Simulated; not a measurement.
We consider chalcopyrite CdSnP2, described by PBEsol-D3(BJ) (PAW).

Settings: plane-wave cutoff 520 eV, 8×8×8 k mesh, Fermi–Dirac smearing 0.01 eV, scalar-relativistic PAW data made under PBE.

Shape and atoms are relaxed at each volume.

The direct gap at Γ against volume; x = 100 ln(V/24.319 Å³). One gap is withheld.

| V (Å³/atom) | x | gap (eV) |
|---|---|---|
| 23.346 | -4.08 | ? |
| 23.833 | -2.02 | 0.578 |
| 24.319 | 0.00 | 0.488 |
| 24.806 | 1.98 | 0.400 |
| 25.292 | 3.92 | 0.314 |

Fit a straight line to the rows shown, give the volume deformation potential and predict the withheld gap.

Means of the 4 rows: x̄ = 0.970, ȳ = 0.4450 eV. Σ(x − x̄)(y − ȳ) = -0.8713 and Σ(x − x̄)² = 19.604, so the slope is -0.0444 eV per unit of x, and dE_g/d ln V = -4.4 eV. At x = -4.08: 0.4450 + (-0.0444) × (-4.08 − (0.970)) = 0.669 eV. The run gives 0.671 eV, 0.002 eV above the line.

Measured, for comparison: band gap 1.17 eV (temperature not stated, no zero-point or thermal correction, direct or pseudo-direct at Γ; as tabulated in Ghosh et al. (2024), arXiv:2401.16805).

Spin–orbit coupling is not included.

Note: the relaxation could not lower the start's symmetry, so the cell can be a saddle point above a distorted one.
